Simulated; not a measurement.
With LDA in a plane-wave PAW code, BN in the zinc blende structure (F-43m) relaxes to a = 3.580 Å. B has 4 nearest neighbours from 1.55 Å (tetrahedral); N has 4 nearest neighbours from 1.55 Å (tetrahedral). Its formation energy from the elements is -1.52 eV/atom, with no fitted shifts.

It is gapped at this level: 4.39 eV (indirect). The valence maximum lies at Γ and the conduction minimum at X (3 equivalent valleys). Electrons at the band edge weigh 0.30, 0.30, 0.90 mₑ (principal values).

An equation-of-state fit gives a bulk modulus of 4010 kbar. The relaxed-ion elastic constants in GPa are C11 = 824, C12 = 190, C44 = 475. The elastic constants imply a Debye temperature near 1930 K. Perturbation theory gives ε∞ = 4.57. Letting the ions move raises it to ε0 = 6.74. Born charges are B +1.88, N -1.88 e. The phonon dispersion is stable (no imaginary branch). Without the LO–TO term the highest mode at Γ lies at 1067 cm⁻¹.

Measured, for comparison: gap (eV) 6.20 [room temperature; 300 K; as given in arXiv:1206.3780] against 4.39; a (Å) 3.593 [static lattice; 0 K; as given in Tamar Goldzak, Xiao Wang, Hong-Zhou Ye et al., The Journal of Chemical Physics (2022), arXiv:2208.04865] against 3.580; B₀ (GPa) 410 [static lattice; 0 K; as given in Daniel Mejia-Rodriguez, S. B. Trickey, Physical review. B. (2018), arXiv:1807.09216] against 401. The calculation is for a static lattice.

The LDA relaxation kept the symmetry of its start. The references are the lowest solids computed at this level, not always the standard phases (solids in place of the gases).

Potentials: the earlier of the program's two PAW sets. The files were generated under PBE; for other functionals the program regenerates the frozen cores, and for LDA and PBEsol the local potential too.
